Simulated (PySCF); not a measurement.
PySCF input (M06-L/def2-TZVPD):

```python
from pyscf import gto, scf, dft

mol = gto.M(
    atom='''
    Si   -0.00000000   -0.00000000   -1.13393692
    Si    0.00000000    0.00000000    1.13393692
    ''',
    basis='def2-tzvpd',
    charge=0,
    spin=2,
    symmetry='D2h',
    verbose=4,
)

mf = dft.UKS(mol, xc='m06l').density_fit(auxbasis='def2-universal-jkfit')
mf.grids.level = 4
mf.conv_tol = 1e-9
mf.max_cycle = 100
mf.max_memory = 1500
mf.kernel()
if not mf.converged:
    mf = mf.newton()
    mf.kernel(mf.make_rdm1())
mf.analyze()
```

Output:

```
PySCF version 2.14.0

[INPUT] verbose = 4
[INPUT] num. atoms = 2
[INPUT] num. electrons = 28
[INPUT] charge = 0
[INPUT] spin (= nelec alpha-beta = 2S) = 2
[INPUT] symmetry D2h subgroup None
[INPUT] Mole.unit = angstrom
[INPUT] Symbol           X                Y                Z      unit          X                Y                Z       unit  Magmom
[INPUT]  1 Si     0.000000000000   0.000000000000  -1.133936920000 AA    0.000000000000   0.000000000000  -2.142830221333 Bohr   0.0
[INPUT]  2 Si     0.000000000000   0.000000000000   1.133936920000 AA    0.000000000000   0.000000000000   2.142830221333 Bohr   0.0

nuclear repulsion = 45.7339079057061
point group symmetry = Dooh, use subgroup D2h
symmetry origin: [0. 0. 0.]
symmetry axis x: [1. 0. 0.]
symmetry axis y: [0. 1. 0.]
symmetry axis z: [0. 0. 1.]
num. orbitals of irrep Ag = 19
num. orbitals of irrep B1g = 4
num. orbitals of irrep B2g = 10
num. orbitals of irrep B3g = 10
num. orbitals of irrep Au = 4
num. orbitals of irrep B1u = 19
num. orbitals of irrep B2u = 10
num. orbitals of irrep B3u = 10
number of shells = 30
number of NR pGTOs = 138
number of NR cGTOs = 86
basis = def2-tzvpd
ecp = {}

******** <class 'pyscf.df.df_jk.DFSymAdaptedUKS'> ********
method = DFSymAdaptedUKS
initial guess = minao
damping factor = 0
level_shift factor = 0
DIIS = <class 'pyscf.scf.diis.CDIIS'>
diis_start_cycle = 1
diis_space = 8
diis_damp = 0
SCF conv_tol = 1e-09
SCF conv_tol_grad = None
SCF max_cycles = 100
direct_scf = False
number electrons alpha = 15  beta = 13
XC library pyscf.dft.libxc version 7.1.2
    S. Lehtola, C. Steigemann, M. J. T. Oliveira, and M. A. L. Marques,  SoftwareX 7, 1–5 (2018)
XC functionals = m06l
    Y. Zhao and D. G. Truhlar,  J. Chem. Phys. 125, 194101 (2006)
    Y. Zhao and D. G. Truhlar,  J. Chem. Phys. 125, 194101 (2006)
    Y. Zhao and D. G. Truhlar,  Theor. Chem. Acc. 120, 215 (2008)
radial grids:
    Treutler-Ahlrichs [JCP 102, 346 (1995); DOI:10.1063/1.469408] (M4) radial grids

becke partition: Becke, JCP 88, 2547 (1988); DOI:10.1063/1.454033
pruning grids: <function nwchem_prune>
grids dens level: 4
symmetrized grids: D2h
[...]
beta  HOMO (Ag) = -0.176691975687328  LUMO (B2u) = -0.163384168604083
  HOMO = -0.176691975687  LUMO = -0.163384168604  gap/eV = 0.36212
Extra cycle  E= -578.844106555304  delta_E= -1.82e-12  |g|= 8.25e-07  |ddm|= 2.82e-05
converged SCF energy = -578.844106555304  <S^2> = 2.0080985  2S+1 = 3.0053941
**** SCF Summaries ****
Total Energy =                        -578.844106555303824
Nuclear Repulsion Energy =              45.733907905706076
One-electron Energy =                 -893.333624202000010
Two-electron Energy =                  268.755609740990053
Two-electron Coulomb Energy =          310.449477097666659
DFT Exchange-Correlation Energy =      -41.693867356676620
HOMO-LUMO gap [eV] =                     0.362123875621866
Wave-function symmetry = B1g
alpha occupancy for each irrep:     Ag  B1g  B2g  B3g   Au  B1u  B2u  B3u
                                     5    0    1    1    0    4    2    2
beta  occupancy for each irrep:     Ag  B1g  B2g  B3g   Au  B1u  B2u  B3u
                                     5    0    1    1    0    4    1    1
**** MO energy ****
alpha MO #1 (B1u #1), energy= -65.8408206715124 occ= 1
alpha MO #2 (Ag #1), energy= -65.8408033064888 occ= 1
alpha MO #3 (Ag #2), energy= -5.25313592402549 occ= 1
alpha MO #4 (B1u #2), energy= -5.25303496506541 occ= 1
alpha MO #5 (B2u #1), energy= -3.56652754063935 occ= 1
alpha MO #6 (B3u #1), energy= -3.56652754063936 occ= 1
alpha MO #7 (B2g #1), energy= -3.56645913439076 occ= 1
alpha MO #8 (B3g #1), energy= -3.56645913439077 occ= 1
alpha MO #9 (Ag #3), energy= -3.55638083615156 occ= 1
alpha MO #10 (B1u #3), energy= -3.55559528337 occ= 1
alpha MO #11 (Ag #4), energy= -0.498575313941792 occ= 1
alpha MO #12 (B1u #4), energy= -0.352886803203395 occ= 1
alpha MO #13 (B2u #2), energy= -0.215945325997051 occ= 1
alpha MO #14 (B3u #2), energy= -0.215945325997052 occ= 1
alpha MO #15 (Ag #5), energy= -0.19108896179916 occ= 1
alpha MO #16 (B2g #2), energy= -0.102881063361115 occ= 0
alpha MO #17 (B3g #2), energy= -0.102881063361115 occ= 0
alpha MO #18 (B1u #5), energy= 0.0177682698946242 occ= 0
alpha MO #19 (Ag #6), energy= 0.0416418814797961 occ= 0
alpha MO #20 (Ag #7), energy= 0.0692063718642988 occ= 0
alpha MO #21 (B1g #1), energy= 0.0692088646138692 occ= 0
alpha MO #22 (B1u #6), energy= 0.0739112834809159 occ= 0
alpha MO #23 (Ag #8), energy= 0.0972199662906501 occ= 0
alpha MO #24 (B2u #3), energy= 0.0987956117652935 occ= 0
alpha MO #25 (B3u #3), energy= 0.0987956117652944 occ= 0
alpha MO #26 (B2g #3), energy= 0.12876321971668 occ= 0
alpha MO #27 (B3g #3), energy= 0.128763219716679 occ= 0
alpha MO #28 (B1u #7), energy= 0.147289918586768 occ= 0
alpha MO #29 (Au #1), energy= 0.1472906816417 occ= 0
alpha MO #30 (B1u #8), energy= 0.172435414963898 occ= 0
alpha MO #31 (B2u #4), energy= 0.204014650609711 occ= 0
alpha MO #32 (B3u #4), energy= 0.204014650609711 occ= 0
alpha MO #33 (Ag #9), energy= 0.240695980982689 occ= 0
alpha MO #34 (Ag #10), energy= 0.27189698355437 occ= 0
alpha MO #35 (B1g #2), energy= 0.271902551122731 occ= 0
alpha MO #36 (B2u #5), energy= 0.276584924826222 occ= 0
alpha MO #37 (B3u #5), energy= 0.276584924826222 occ= 0
alpha MO #38 (B1u #9), energy= 0.312342374193305 occ= 0
alpha MO #39 (B1u #10), energy= 0.335590573220596 occ= 0
alpha MO #40 (Au #2), energy= 0.335594967818028 occ= 0
alpha MO #41 (B2g #4), energy= 0.363121499097897 occ= 0
alpha MO #42 (B3g #4), energy= 0.363121499097885 occ= 0
alpha MO #43 (Ag #11), energy= 0.36804043134714 occ= 0
alpha MO #44 (B2g #5), energy= 0.420082320069571 occ= 0
alpha MO #45 (B3g #5), energy= 0.42008232006957 occ= 0
alpha MO #46 (Ag #12), energy= 0.444570063027042 occ= 0
alpha MO #47 (B1u #11), energy= 0.520091348140831 occ= 0
alpha MO #48 (B1u #12), energy= 0.694329282560247 occ= 0
alpha MO #49 (Ag #13), energy= 0.894195218527095 occ= 0
alpha MO #50 (B1g #3), energy= 0.894204534349188 occ= 0
alpha MO #51 (Ag #14), energy= 0.921455164832826 occ= 0
alpha MO #52 (B2u #6), energy= 0.96915080458107 occ= 0
alpha MO #53 (B3u #6), energy= 0.96915080458107 occ= 0
alpha MO #54 (B2u #7), energy= 0.971561155148984 occ= 0
alpha MO #55 (B3u #7), energy= 0.971561155148983 occ= 0
alpha MO #56 (Ag #15), energy= 1.04853616778316 occ= 0
alpha MO #57 (B1g #4), energy= 1.04854614789605 occ= 0
alpha MO #58 (B2g #6), energy= 1.061447628976 occ= 0
alpha MO #59 (B3g #6), energy= 1.061447628976 occ= 0
alpha MO #60 (B2g #7), energy= 1.07022954038525 occ= 0
alpha MO #61 (B3g #7), energy= 1.07022954038525 occ= 0
alpha MO #62 (B1u #13), energy= 1.07217248160848 occ= 0
alpha MO #63 (Au #3), energy= 1.07219148810937 occ= 0
alpha MO #64 (B1u #14), energy= 1.12947917704244 occ= 0
alpha MO #65 (B2u #8), energy= 1.19496638876407 occ= 0
alpha MO #66 (B3u #8), energy= 1.19496638876407 occ= 0
alpha MO #67 (B1u #15), energy= 1.27287023179874 occ= 0
alpha MO #68 (Au #4), energy= 1.27288303442937 occ= 0
alpha MO #69 (Ag #16), energy= 1.28623870794448 occ= 0
alpha MO #70 (B2u #9), energy= 1.29054609528431 occ= 0
alpha MO #71 (B3u #9), energy= 1.2905460952843 occ= 0
alpha MO #72 (B1u #16), energy= 1.36917699060625 occ= 0
alpha MO #73 (B2g #8), energy= 1.38522430527253 occ= 0
alpha MO #74 (B3g #8), energy= 1.38522430527253 occ= 0
alpha MO #75 (B2g #9), energy= 1.71739554735631 occ= 0
alpha MO #76 (B3g #9), energy= 1.7173955473563 occ= 0
alpha MO #77 (Ag #17), energy= 1.82402707054468 occ= 0
alpha MO #78 (B1u #17), energy= 1.94566403626621 occ= 0
alpha MO #79 (B2u #10), energy= 6.04898837959312 occ= 0
alpha MO #80 (B3u #10), energy= 6.04898837959312 occ= 0
alpha MO #81 (B2g #10), energy= 6.19514017370548 occ= 0
alpha MO #82 (B3g #10), energy= 6.19514017370548 occ= 0
alpha MO #83 (Ag #18), energy= 6.29496817387836 occ= 0
alpha MO #84 (B1u #18), energy= 6.37862484045658 occ= 0
alpha MO #85 (Ag #19), energy= 9.39420319120388 occ= 0
alpha MO #86 (B1u #19), energy= 10.0411873424215 occ= 0
beta  MO #1 (B1u #1), energy= -65.8371703630997 occ= 1
beta  MO #2 (Ag #1), energy= -65.8371531724821 occ= 1
beta  MO #3 (Ag #2), energy= -5.25110202875041 occ= 1
beta  MO #4 (B1u #2), energy= -5.25103631474062 occ= 1
beta  MO #5 (B2u #1), energy= -3.56200937247715 occ= 1
beta  MO #6 (B3u #1), energy= -3.56200937247715 occ= 1
beta  MO #7 (B2g #1), energy= -3.56192659026017 occ= 1
beta  MO #8 (B3g #1), energy= -3.56192659026017 occ= 1
beta  MO #9 (Ag #3), energy= -3.55522631058483 occ= 1
beta  MO #10 (B1u #3), energy= -3.55463849406289 occ= 1
beta  MO #11 (Ag #4), energy= -0.451870148630373 occ= 1
beta  MO #12 (B1u #4), energy= -0.316550613817363 occ= 1
beta  MO #13 (Ag #5), energy= -0.176691975687328 occ= 1
beta  MO #14 (B2u #2), energy= -0.163384168604083 occ= 0
beta  MO #15 (B3u #2), energy= -0.163384168604082 occ= 0
beta  MO #16 (B2g #2), energy= -0.0650369928586656 occ= 0
[...]
```
